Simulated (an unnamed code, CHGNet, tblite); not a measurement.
**Ladder of methods for the TO(Γ) frequency of diamond**

Reference value: 1333 cm⁻¹ (measured, low temperature, zero-point motion not removed; as tabulated in Kunc et al. (2003), arXiv:cond-mat/0304692).

```json
[
 {"level (code)": "GFN1-xTB (tblite)", "value (cm⁻¹)": "1358", "cell (Å³/atom)": "5.57", "difference (%)": "+1.9"},
 {"level (code)": "CHGNet 0.3.0", "value (cm⁻¹)": "1235", "cell (Å³/atom)": "5.70", "difference (%)": "-7.4"},
 {"level (code)": "LDA (unnamed code)", "value (cm⁻¹)": "1323", "cell (Å³/atom)": "5.51", "difference (%)": "-0.8"},
 {"level (code)": "BLYP (unnamed code)", "value (cm⁻¹)": "1261", "cell (Å³/atom)": "5.82", "difference (%)": "-5.4"},
 {"level (code)": "PBE (unnamed code)", "value (cm⁻¹)": "1290", "cell (Å³/atom)": "5.70", "difference (%)": "-3.2"},
 {"level (code)": "PBE-D3(BJ) (unnamed code)", "value (cm⁻¹)": "1306", "cell (Å³/atom)": "5.63", "difference (%)": "-2.0"},
 {"level (code)": "r²SCAN (unnamed code)", "value (cm⁻¹)": "1324", "cell (Å³/atom)": "5.64", "difference (%)": "-0.7"},
 {"level (code)": "r²SCAN+rVV10 (unnamed code)", "value (cm⁻¹)": "1326", "cell (Å³/atom)": "5.63", "difference (%)": "-0.5"},
 {"level (code)": "r²SCAN0 (unnamed code)", "value (cm⁻¹)": "1390", "cell (Å³/atom)": "5.54", "difference (%)": "+4.3"},
 {"level (code)": "r²SCANh (unnamed code)", "value (cm⁻¹)": "1351", "cell (Å³/atom)": "5.60", "difference (%)": "+1.4"},
 {"level (code)": "Hartree–Fock (unnamed code)", "value (cm⁻¹)": "1518", "cell (Å³/atom)": "5.60", "difference (%)": "+13.9"}
]
```

Once the reference is moved by up to 2.0 % (a margin picked here for doubts on the reference and the settings, and for temperature and zero-point motion) and values within 0.7 % count as equal, the nearest can be r²SCAN+rVV10 (-0.5 %), r²SCAN (-0.7 %), LDA (-0.8 %), r²SCANh (+1.4 %), GFN1-xTB (+1.9 %) or PBE-D3(BJ) (-2.0 %). Of all the levels in the table, Hartree–Fock (+13.9 %) misses by most. Within 10 %: GFN1-xTB, CHGNet 0.3.0, LDA, BLYP, PBE, PBE-D3(BJ), r²SCAN, r²SCAN+rVV10, r²SCAN0, r²SCANh.

The measured value isn't corrected to a static lattice, so vibrations enter the comparison.  GFN1-xTB: the method was fitted mainly to molecules. GFN1-xTB: the run uses a supercell at the zone centre in place of a k mesh. PBE-D3(BJ): the dispersion coefficients are held fixed in the derivatives. Each level is taken at its own relaxed cell. Cutoffs and k meshes differ between the levels. The unnamed code's density-functional and Hartree–Fock values are scalar-relativistic unless marked +SOC, with PAW data made under PBE.

Machine-learned potentials (CHGNet 0.3.0) are trained on DFT data: a solid inside that data is no test of them.

Differences are worked out from the printed values.

The unnamed code is a first-principles code.
